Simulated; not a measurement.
CH6N2O2, closed shell: at a first-order saddle point.

Input (in.yaml):

```yaml
crystal:
  periodic: [false, false, false]
  atoms:
    - {symbol: H, position_ang: [-0.911140, 0.146117, -1.002156]}
    - {symbol: O, position_ang: [-0.646182, -0.963639, -0.099963]}
    - {symbol: C, position_ang: [0.293547, -0.532101, 0.635021]}
    - {symbol: N, position_ang: [0.735100, -1.348848, 1.630979]}
    - {symbol: O, position_ang: [0.839683, 0.608200, 0.530292]}
    - {symbol: H, position_ang: [0.116845, 1.233583, -0.566120]}
    - {symbol: N, position_ang: [-0.679536, 1.184499, -1.352031]}
    - {symbol: H, position_ang: [1.578398, -1.096507, 2.111529]}
    - {symbol: H, position_ang: [0.435224, -2.305828, 1.626632]}
    - {symbol: H, position_ang: [-0.327624, 1.231405, -2.298667]}
    - {symbol: H, position_ang: [-1.434316, 1.843219, -1.215418]}
basis:
  gaussian: {orbitals: def2-TZVPP}
hamiltonian: {xc: {name: wB97M-V}}
```

Run by:

```bash
dft run in.yaml --threads 4 --pin off --events-out ev --progress --plain --max-ram 9574MiB
```

Output of the program:

```
Functional definition: wB97M-V
  name "wB97M-V"
  cite "Mardirossian & Head-Gordon, J. Chem. Phys. 144, 214110 (2016) doi:10.1063/1.4952647"
  cite "Becke, J. Chem. Phys. 107, 8554 (1997) doi:10.1063/1.475007"
  cite "Vydrov & Van Voorhis, J. Chem. Phys. 133, 244103 (2010) doi:10.1063/1.3521275"
  # Of w^i u^j: cxij and so on, Table III.
  parameter omega = 0.3/bohr
  parameter cx = 0.15
  parameter cx01 = 1.007
  parameter cx10 = 0.259
  parameter css00 = 0.443
  parameter css04 = -1.437
  parameter css10 = -4.535
  parameter css20 = -3.390
  parameter css43 = 4.278
  parameter cos00 = 1.000
  parameter cos10 = 1.358
  parameter cos20 = 2.924
  parameter cos21 = -8.812
  parameter cos60 = -1.390
  parameter cos61 = 9.142
  parameter b = 6.0
  parameter c = 0.01
  gx(w, u) = 1 - cx + cx01*u + cx10*w
  gss(w, u) = css00 + css04*u^4 + css10*w + css20*w^2 + css43*w^4*u^3
  gos(w, u) = cos00 + cos10*w + (cos20 + cos21*u)*w^2 + (cos60 + cos61*u)*w^6
  exchange = spin_sum(e_x_unif_sr(omega)*gx(b97_w, b97_u_x)) + cx*exact_x_sr(omega) + exact_x_lr(omega)
  correlation = spin_sum(e_c_pw_mod_same_spin*gss(b97_w, b97_u_same))
      + integral(e_c_pw_mod_opposite_spin*gos(b97_w_opposite, b97_u_opposite)) + vv10(b, c)
1146 factors; their error is unknown
279 factors; integrals over basis functions are off by at most 5.9e-6 eV
mean field evaluation 1: about -8202.1607 eV, gradient 7.1e1 eV
mean field evaluation 2: about -8203.9472 eV, gradient 6.6e1 eV
mean field evaluation 4: about -8210.4987 eV, gradient 2.5e0 eV
mean field evaluation 8: about -8210.5295 eV, gradient 3.7e-2 eV
mean field evaluation 16: about -8210.5342 eV, gradient 5.3e-5 eV
mean field -8210.53417196 eV, -301.7315655194 hartree, gradient 3.5e-5 eV, S^2 0.000000; 0 other end points of the search recorded, 0 dependent functions left out
reference -8210.53421355 eV, -301.7315670480 hartree; 21, 21 occupied and 218, 218 virtual orbitals, 1146 factors
Total energy: -8210.53421355 eV, -301.7315670480 hartree
```

Hardware: 4 CPU threads of an Arm Neoverse V1, shared host. Wall time about 7.5 s.
